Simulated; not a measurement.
**SiPH (singlet): correlated methods under varied settings at distance Si1–H3 = 1.609 Å**

What do other methods and options give for SiPH (singlet) at this geometry, and how long do they take?

Method: the settings change from run to run; program: unnamed code, Gaussian basis.

9 further runs of the same task are left out: 7 that didn't finish, 2 set aside as unsound or not needed.

## 1. What is computed

The geometry derives from a PBE0/def2-TZVP stationary point (not a proven minimum). One bond is set to the value named and the two fragments are kept rigid.

3 atoms, charge 0, spin multiplicity 1.

Atoms are counted from 1 here; the program's logs count them from 0.

Bond lengths: Si1–P2 1.944 Å, Si1–H3 1.609 Å. Angles: P2–Si1–H3 180.0°.

## 2. CCSD on RHF/6-31++G**

The input, in.yaml:

```yaml
crystal:
  periodic: [false, false, false]
  atoms:
    - {symbol: Si, position_ang: [0.000000, 0.000000, 0.111800]}
    - {symbol: P, position_ang: [0.000000, 0.000000, -1.832600]}
    - {symbol: H, position_ang: [0.000000, 0.000000, 1.720800]}
basis:
  gaussian: {orbitals: "6-31++G**"}
magnetization: {spin_polarized: false}
correlation: {method: ccsd, electrons: outside_noble_gas}
output: {forces: true}
```

Launch:

```
$ dft run in.yaml --threads 1 --pin off --events-out ev --progress --plain --max-ram 2393MiB
```

Standard output, cut to the lines that bear on the results:

```text
Functional definition: HF
  name "HF"
  cite "Fock, Z. Phys. 61, 126 (1930) doi:10.1007/BF01340294"
  parent pbe
[...]
444 factors; integrals over basis functions are off by at most 6.9e-4 eV
[...]
mean field -17146.59035134 eV, -630.1255730353 hartree, gradient 2.0e-6 eV, S^2 0.000000; 0 other end points of the search recorded, 0 dependent functions left out; unrestricted orbitals would lower it
10 core orbitals not correlated: weight in the atoms' cores, before any rotation towards them, 1.000 or more for the frozen orbitals, at most 0.000 for the correlated occupied ones
reference -17146.59035134 eV, -630.1255730353 hartree; 5, 5 occupied and 37, 37 virtual orbitals, 444 factors
second order -5.54915621 eV of doubles, -0.00000000 eV of singles
cycle   1  -5.74716217 eV  change   -2.0e-1 eV  update   1.1e-1
[...]
cycle  12  -6.13087425 eV  change    1.7e-6 eV  update   1.2e-6
[...]
Total energy: -17152.72122559 eV, -630.3508785085 hartree
Atom 0 at     0.000000     0.000000     0.111800 Å, force    -0.000000     0.000000     2.751323 eV/Å
Atom 1 at     0.000000     0.000000    -1.832600 Å, force     0.000000    -0.000000    -0.846204 eV/Å
Atom 2 at     0.000000     0.000000     1.720800 Å, force     0.000000    -0.000000    -1.905120 eV/Å
Dipole moment:    -0.000000    -0.000000     0.430418 e Å
```

Wall time 6 s (1 thread of Intel Xeon at 2.50GHz, shared host).

From the report: correlation -6.1309 eV; T1 0.024; largest double amplitude 0.10.

## 3. NEVPT2(4,7)/6-31G

The input, in.yaml:

```yaml
crystal:
  periodic: [false, false, false]
  atoms:
    - {symbol: Si, position_ang: [0.000000, 0.000000, 0.111800]}
    - {symbol: P, position_ang: [0.000000, 0.000000, -1.832600]}
    - {symbol: H, position_ang: [0.000000, 0.000000, 1.720800]}
basis:
  gaussian: {orbitals: 6-31G}
correlation: {method: sc_nevpt2, electrons: outside_noble_gas, active_space: {window: {electrons: 4, orbitals: 7}, states: [{multiplicity: 1, weights: [1, 0.5]}, {multiplicity: 3, weights: [1]}]}}
```

The command is unchanged.

Standard output, cut to the lines that bear on the results:

```text
Functional definition: HF
  name "HF"
  cite "Fock, Z. Phys. 61, 126 (1930) doi:10.1007/BF01340294"
  parent pbe
[...]
543 factors; integrals over basis functions are off by at most 4.0e-8 eV
[...]
mean field -17145.08264378 eV, -630.0701658044 hartree, gradient 2.3e-6 eV, S^2 0.000000; 0 other end points of the search recorded, 0 dependent functions left out; unrestricted orbitals would lower it
reference -17145.08264378 eV, -630.0701658044 hartree; 15, 15 occupied and 13, 13 virtual orbitals, 543 factors
state -17146.74548612 eV, -630.1312741334 hartree
state -17142.59485110 eV, -629.9787411097 hartree
state -17146.74548612 eV, -630.1312741334 hartree; corrected -17148.64361520 eV, -630.2010290905 hartree
state -17142.59485110 eV, -629.9787411097 hartree; corrected -17144.31015115 eV, -630.0417772238 hartree
state -17144.19537179 eV, -630.0375591603 hartree
state -17144.19537179 eV, -630.0375591603 hartree; corrected -17146.01460692 eV, -630.1044148180 hartree
Total energy: -17146.72531908 eV, -630.1305330082 hartree
```

It took 13 s on 1 thread of Intel Xeon at 2.50GHz, shared host.

From the report: 441 determinants; active occupations (of the averaged states) 1.65, 1.61, 0.40, 0.34, 0.00, 0.00, 0.00.

## 4. CCSDT on RHF/6-31G

The input, in.yaml:

```yaml
crystal:
  periodic: [false, false, false]
  atoms:
    - {symbol: Si, position_ang: [0.000000, 0.000000, 0.111800]}
    - {symbol: P, position_ang: [0.000000, 0.000000, -1.832600]}
    - {symbol: H, position_ang: [0.000000, 0.000000, 1.720800]}
basis:
  gaussian: {orbitals: 6-31G}
magnetization: {spin_polarized: false}
correlation: {method: ccsdt, electrons: outside_noble_gas}
scf: {omitted_lower_state_checks: [cluster_reference]}
output: {forces: true}
```

Same command.

Standard output, cut to the lines that bear on the results:

```text
Functional definition: HF
  name "HF"
  cite "Fock, Z. Phys. 61, 126 (1930) doi:10.1007/BF01340294"
  parent pbe
[...]
543 factors; integrals over basis functions are off by at most 4.0e-8 eV
[...]
mean field -17145.08264378 eV, -630.0701658044 hartree, gradient 2.3e-6 eV, S^2 0.000000; 0 other end points of the search recorded, 0 dependent functions left out; unrestricted orbitals would lower it
10 core orbitals not correlated: weight in the atoms' cores, before any rotation towards them, 1.000 or more for the frozen orbitals, at most 0.000 for the correlated occupied ones
reference -17145.08264378 eV, -630.0701658044 hartree; 5, 5 occupied and 13, 13 virtual orbitals, 543 factors
second order -3.63606677 eV of doubles, -0.00000000 eV of singles
cycle   1  -3.63253474 eV  change    3.5e-3 eV  update   1.2e-1
[...]
cycle  15  -4.12703179 eV  change    3.0e-7 eV  update   4.2e-7
[...]
Total energy: -17149.20967557 eV, -630.2218314253 hartree
Atom 0 at     0.000000     0.000000     0.111800 Å, force    -0.000000     0.000000     4.942625 eV/Å
Atom 1 at     0.000000     0.000000    -1.832600 Å, force    -0.000000    -0.000000    -3.666076 eV/Å
Atom 2 at     0.000000     0.000000     1.720800 Å, force    -0.000000    -0.000000    -1.276548 eV/Å
Dipole moment:     0.000000     0.000000     0.444251 e Å
Checks for a lower state left out: cluster_reference
```

Run time: 6.5 s. Hardware: 1 thread of Intel Xeon at 2.50GHz, shared host.

From the report: correlation -4.1270 eV; T1 0.017; largest double amplitude 0.15.

## 5. MP2 on UHF/6-31G

The input, in.yaml:

```yaml
crystal:
  periodic: [false, false, false]
  atoms:
    - {symbol: Si, position_ang: [0.000000, 0.000000, 0.111800]}
    - {symbol: P, position_ang: [0.000000, 0.000000, -1.832600]}
    - {symbol: H, position_ang: [0.000000, 0.000000, 1.720800]}
basis:
  gaussian: {orbitals: 6-31G}
magnetization: {spin_polarized: true, initial_magnetization: 0}
correlation: {method: mp2, electrons: valence}
```

Same command.

Standard output:

```text
Functional definition: HF
  name "HF"
  cite "Fock, Z. Phys. 61, 126 (1930) doi:10.1007/BF01340294"
  parent pbe
  exchange = exact_x
  correlation = 0
312 factors; integrals over basis functions are off by at most 1.8e-4 eV
mean field evaluation 1: about -17143.7320 eV, gradient 1.2e1 eV
mean field evaluation 2: about -17143.7360 eV, gradient 1.2e1 eV
mean field evaluation 4: about -17145.0608 eV, gradient 9.3e-1 eV
mean field evaluation 8: about -17145.0825 eV, gradient 6.3e-3 eV
mean field evaluation 16: about -17145.3742 eV, gradient 1.2e-1 eV
mean field evaluation 32: about -17145.3756 eV, gradient 3.1e-5 eV
mean field -17145.37564410 eV, -630.0809333677 hartree, gradient 1.7e-6 eV, S^2 0.827596; 3 other end points of the search recorded, 0 dependent functions left out
10 core orbitals not correlated: weight in the atoms' cores, before any rotation towards them, 1.000 or more for the frozen orbitals, at most 0.000 for the correlated occupied ones
reference -17145.37564410 eV, -630.0809333677 hartree; 5, 5 occupied and 13, 13 virtual orbitals, 312 factors
second order -2.38119537 eV of doubles, -0.00000000 eV of singles
Total energy: -17147.75683948 eV, -630.1684406837 hartree
```

It took 3.2 s on 1 thread of Intel Xeon at 2.50GHz, shared host.

From the report: ⟨S²⟩ of the determinant 0.828 (pure singlet: 0.00). The determinant is far from a pure spin state, so its energy mixes those of several spin states (harmless only where they are near-degenerate, as at dissociation).

## 6. CISD/pcseg-2

in.yaml: that of step 5 with these lines changed.

```diff
@@ -7,4 +7,3 @@
 basis:
-  gaussian: {orbitals: 6-31G}
-magnetization: {spin_polarized: true, initial_magnetization: 0}
-correlation: {method: mp2, electrons: valence}
+  gaussian: {orbitals: pcseg-2}
+correlation: {active_space: {ras: {orbitals: [5, 0, 67], electrons: 10, max_holes: 2, max_particles: 2}, fixed_orbitals: true}}
```

Same command.

Standard output:

```text
Functional definition: HF
  name "HF"
  cite "Fock, Z. Phys. 61, 126 (1930) doi:10.1007/BF01340294"
  parent pbe
  exchange = exact_x
  correlation = 0
517 factors; integrals over basis functions are off by at most 1.2e-3 eV
mean field evaluation 1: about -17146.5752 eV, gradient 1.7e1 eV
mean field evaluation 2: about -17146.5949 eV, gradient 1.7e1 eV
mean field evaluation 4: about -17147.7879 eV, gradient 2.3e0 eV
mean field evaluation 8: about -17147.8258 eV, gradient 1.1e-3 eV
mean field -17147.82583871 eV, -630.1709763589 hartree, gradient 4.9e-6 eV, S^2 0.000000; 0 other end points of the search recorded, 0 dependent functions left out
reference -17147.82583871 eV, -630.1709763589 hartree; 15, 15 occupied and 67, 67 virtual orbitals, 517 factors
state -17154.35427875 eV, -630.4108921052 hartree
Total energy: -17154.35427875 eV, -630.4108921052 hartree
```

Wall time 11 s (1 thread of Intel Xeon at 2.50GHz, shared host).

From the report: 41,734 determinants.

## 7. CISD/def2-SVPD

The input, in.yaml:

```yaml
crystal:
  periodic: [false, false, false]
  atoms:
    - {symbol: Si, position_ang: [0.000000, 0.000000, 0.111800]}
    - {symbol: P, position_ang: [0.000000, 0.000000, -1.832600]}
    - {symbol: H, position_ang: [0.000000, 0.000000, 1.720800]}
basis:
  gaussian: {orbitals: def2-SVPD}
correlation: {active_space: {ras: {orbitals: [5, 0, 41], electrons: 10, max_holes: 2, max_particles: 2}, fixed_orbitals: true}}
```

The command is unchanged.

Standard output:

```text
Functional definition: HF
  name "HF"
  cite "Fock, Z. Phys. 61, 126 (1930) doi:10.1007/BF01340294"
  parent pbe
  exchange = exact_x
  correlation = 0
526 factors; integrals over basis functions are off by at most 8.3e-4 eV
mean field evaluation 1: about -17140.9682 eV, gradient 1.6e1 eV
mean field evaluation 2: about -17140.9687 eV, gradient 1.6e1 eV
mean field evaluation 4: about -17142.1690 eV, gradient 1.8e0 eV
mean field evaluation 8: about -17142.2032 eV, gradient 1.9e-1 eV
mean field -17142.20369898 eV, -629.9643665344 hartree, gradient 5.3e-7 eV, S^2 0.000000; 0 other end points of the search recorded, 0 dependent functions left out
reference -17142.20369898 eV, -629.9643665344 hartree; 15, 15 occupied and 41, 41 virtual orbitals, 526 factors
state -17148.18980356 eV, -630.1843518203 hartree
Total energy: -17148.18980356 eV, -630.1843518203 hartree
```

Wall time 4 s (1 thread of Intel Xeon at 2.50GHz, shared host).

From the report: 15,968 determinants.

## 8. CASSCF(4,6)/STO-3G

The input, in.yaml:

```yaml
crystal:
  periodic: [false, false, false]
  atoms:
    - {symbol: Si, position_ang: [0.000000, 0.000000, 0.111800]}
    - {symbol: P, position_ang: [0.000000, 0.000000, -1.832600]}
    - {symbol: H, position_ang: [0.000000, 0.000000, 1.720800]}
basis:
  gaussian: {orbitals: STO-3G}
correlation: {active_space: {window: {electrons: 4, orbitals: 6}, states: [{multiplicity: 1, weights: [0.5, 1]}, {multiplicity: 3, weights: [1]}]}}
output: {forces: true}
```

Same command.

Standard output, cut to the lines that bear on the results:

```text
Functional definition: HF
  name "HF"
  cite "Fock, Z. Phys. 61, 126 (1930) doi:10.1007/BF01340294"
  parent pbe
[...]
312 factors; integrals over basis functions are off by at most 2.5e-8 eV
[...]
mean field -16950.66218277 eV, -622.9253456451 hartree, gradient 6.1e-6 eV, S^2 0.000000; 2 other end points of the search recorded, 0 dependent functions left out
reference -16950.66218277 eV, -622.9253456451 hartree; 15, 15 occupied and 4, 4 virtual orbitals, 312 factors
state -16953.17961069 eV, -623.0178594148 hartree
state -16948.18817053 eV, -622.8344273724 hartree
state -16950.37488671 eV, -622.9147877097 hartree
[...]
Total energy: -16950.06114503 eV, -622.9032579158 hartree
Atom 0 at     0.000000     0.000000     0.111800 Å, force     0.000000    -0.000000     6.974436 eV/Å
Atom 1 at     0.000000     0.000000    -1.832600 Å, force    -0.000000     0.000000    -3.038732 eV/Å
Atom 2 at     0.000000     0.000000     1.720800 Å, force    -0.000000     0.000000    -3.935704 eV/Å
Dipole moment:     0.000000    -0.000000     0.153087 e Å
```

Wall time 2.8 s (1 thread of Intel Xeon at 2.50GHz, shared host).

From the report: 225 determinants; active occupations (of the averaged states) 1.53, 1.53, 0.47, 0.47, 0.00, 0.00.

## 9. CCSD(T) on UHF/STO-3G

The input, in.yaml:

```yaml
crystal:
  periodic: [false, false, false]
  atoms:
    - {symbol: Si, position_ang: [0.000000, 0.000000, 0.111800]}
    - {symbol: P, position_ang: [0.000000, 0.000000, -1.832600]}
    - {symbol: H, position_ang: [0.000000, 0.000000, 1.720800]}
basis:
  gaussian: {orbitals: STO-3G, fitting: {mean_field: def2-universal-jkfit}}
magnetization: {spin_polarized: true, initial_magnetization: 0}
correlation: {method: ccsd_t, electrons: valence}
accuracy: high
output: {forces: true}
```

The command is unchanged.

Standard output, cut to the lines that bear on the results:

```text
Functional definition: HF
  name "HF"
  cite "Fock, Z. Phys. 61, 126 (1930) doi:10.1007/BF01340294"
  parent pbe
[...]
274 factors; integrals over basis functions are off by at most 8.1e-3 eV
[...]
mean field -16951.65193808 eV, -622.9617184821 hartree, gradient 2.9e-8 eV, S^2 1.195594; 10 other end points of the search recorded, 0 dependent functions left out
determinant -16951.65193808 eV, -622.9617184821 hartree, with singles and doubles -16954.93684234 eV, -623.0824364870 hartree
determinant -16950.77211199 eV, -622.9293854695 hartree, with singles and doubles -16955.03336380 eV, -623.0859835852 hartree
determinant -16950.67412583 eV, -622.9257845445 hartree, with singles and doubles -16954.98283410 eV, -623.0841266530 hartree
10 core orbitals not correlated: weight in the atoms' cores, before any rotation towards them, 0.999 or more for the frozen orbitals, at most 0.000 for the correlated occupied ones
reference -16951.65193808 eV, -622.9617184821 hartree; 5, 5 occupied and 4, 4 virtual orbitals, 274 factors
second order -1.52576419 eV of doubles, -0.00000000 eV of singles
cycle   1  -3.29110549 eV  change   -6.2e-3 eV  update   5.4e-3
[...]
cycle  24  -3.32904746 eV  change   -1.0e-9 eV  update  1.7e-10
perturbative correction -0.06223317 eV, -0.0022870270 hartree
WARN: the results are in doubt because among natural orbitals full CI differs from the method by -0.116 eV
[...]
Total energy: -16955.04321872 eV, -623.0863457467 hartree
Atom 0 at     0.000000     0.000000     0.111800 Å, force     0.000000     0.000000     1.069336 eV/Å
Atom 1 at     0.000000     0.000000    -1.832600 Å, force     0.000000     0.000000     1.598145 eV/Å
Atom 2 at     0.000000     0.000000     1.720800 Å, force    -0.000000    -0.000000    -2.667481 eV/Å
Dipole moment:     0.000000    -0.000000     0.167910 e Å
In doubt: among natural orbitals full CI differs from the method by -0.116 eV
```

Run time: 8.5 s. Hardware: 1 thread of Intel Xeon at 2.50GHz, shared host.

From the report: ⟨S²⟩ of the determinant 1.196 (pure singlet: 0.00); correlation -3.3913 eV; T1 0.131; largest double amplitude 0.25. The determinant is far from a pure spin state, so its energy mixes those of several spin states (harmless only where they are near-degenerate, as at dissociation). Mind the lines of doubt at the end of the log.

## 10. CCSDT(Q)/6-31G

The input, in.yaml:

```yaml
crystal:
  periodic: [false, false, false]
  atoms:
    - {symbol: Si, position_ang: [0.000000, 0.000000, 0.111800]}
    - {symbol: P, position_ang: [0.000000, 0.000000, -1.832600]}
    - {symbol: H, position_ang: [0.000000, 0.000000, 1.720800]}
basis:
  gaussian: {orbitals: 6-31G, point_charges: [{charge: -1.00, position_ang: [4.190, 0.468, -0.111]}]}
magnetization: {spin_polarized: true, initial_magnetization: 0}
hamiltonian: {xc: {name: B3LYP}}
correlation: {method: ccsdt_q, electrons: outside_noble_gas}
output: {forces: true}
```

The command is unchanged.

Standard output, cut to the lines that bear on the results:

```text
Functional definition: B3LYP
  name "B3LYP"
  cite "Stephens, Devlin, Chabalowski & Frisch, J. Phys. Chem. 98, 11623 (1994) doi:10.1021/j100096a001"
  cite "Becke, Phys. Rev. A 38, 3098 (1988) doi:10.1103/PhysRevA.38.3098"
  cite "Lee, Yang & Parr, Phys. Rev. B 37, 785 (1988) doi:10.1103/PhysRevB.37.785"
  cite "Vosko, Wilk & Nusair, Can. J. Phys. 58, 1200 (1980) doi:10.1139/p80-159"
[...]
543 factors; integrals over basis functions are off by at most 4.0e-8 eV
[...]
mean field -17179.46704926 eV, -631.3337693992 hartree, gradient 7.6e-7 eV, S^2 0.000000; 2 other end points of the search recorded, 0 dependent functions left out
10 core orbitals not correlated: weight in the atoms' cores, before any rotation towards them, 1.000 or more for the frozen orbitals, at most 0.000 for the correlated occupied ones
reference -17144.92721405 eV, -630.0644538671 hartree; 5, 5 occupied and 13, 13 virtual orbitals, 543 factors
second order -3.86250726 eV of doubles, -0.18465282 eV of singles
cycle   1  -3.77298755 eV  change    2.6e-1 eV  update   1.3e-1
[...]
cycle  15  -4.31470952 eV  change    5.0e-7 eV  update   3.7e-7
perturbative correction -0.04000674 eV, -0.0014702207 hartree
[...]
Total energy: -17149.28193031 eV, -630.2244867380 hartree
Atom 0 at     0.000000     0.000000     0.111800 Å, force     0.085194     0.009516     4.870368 eV/Å
Atom 1 at     0.000000     0.000000    -1.832600 Å, force    -0.076921    -0.008592    -3.669780 eV/Å
Atom 2 at     0.000000     0.000000     1.720800 Å, force     0.096616     0.010792    -1.278962 eV/Å
Dipole moment:     0.208429     0.023280     0.500431 e Å
```

Run time: 48 s. Hardware: 1 thread of Intel Xeon at 2.50GHz, shared host.

From the report: ⟨S²⟩ of the determinant 0.000 (pure singlet: 0.00); correlation -4.3547 eV; T1 0.014; largest double amplitude 0.15. The orbitals are Kohn-Sham ones, so correlation energy and T1 don't compare with those on Hartree-Fock orbitals.

## 11. The runs in one table

Where basis and cores are those of an earlier FCI/6-31G run (-17149.2464 eV), and the state is the same kind, the miss against it is given. † marks a result that the program doubts.

| level | correlated | functions | energy (eV) | from FCI (meV) | time |
| --- | --- | --- | --- | --- | --- |
| CCSD on RHF/6-31++G** | outside noble gas | 52 | -17152.7212 |  | 6 s |
| NEVPT2(4,7)/6-31G (mean of several states) | outside noble gas | 28 | -17146.7253 |  | 13 s |
| CCSDT on RHF/6-31G | outside noble gas | 28 | -17149.2097 | 36.7 | 6.5 s |
| MP2 on UHF/6-31G | valence | 28 | -17147.7568 | 1489.6 | 3.2 s |
| CISD/pcseg-2 | outside noble gas | 82 | -17154.3543 |  | 11 s |
| CISD/def2-SVPD | valence | 56 | -17148.1898 |  | 4 s |
| CASSCF(4,6)/STO-3G (mean of several states) |  | 19 | -16950.0611 |  | 2.8 s |
| CCSD(T) on UHF/STO-3G † | valence | 19 | -16955.0432 |  | 8.5 s |
| CCSDT(Q)/6-31G (beside a point charge, on B3LYP orbitals) | outside noble gas | 28 | -17149.2819 |  | 48 s |

## 12. Summary of results

| quantity | value |
| --- | --- |
| runs | 9 |
| quickest | CASSCF(4,6)/STO-3G (mean of several states), 2.8 s |
| slowest | CCSDT(Q)/6-31G (beside a point charge, on B3LYP orbitals), 48 s |

**Reading.** Total energies in different bases, with other cores or another treatment of relativity can't be set against each other. CCSDT(Q)/6-31G (beside a point charge, on B3LYP orbitals) took 17 times as long as CASSCF(4,6)/STO-3G (mean of several states); the jobs differ in more than the method. Among the correlated runs with a miss given, it spans +37 to +1490 meV.
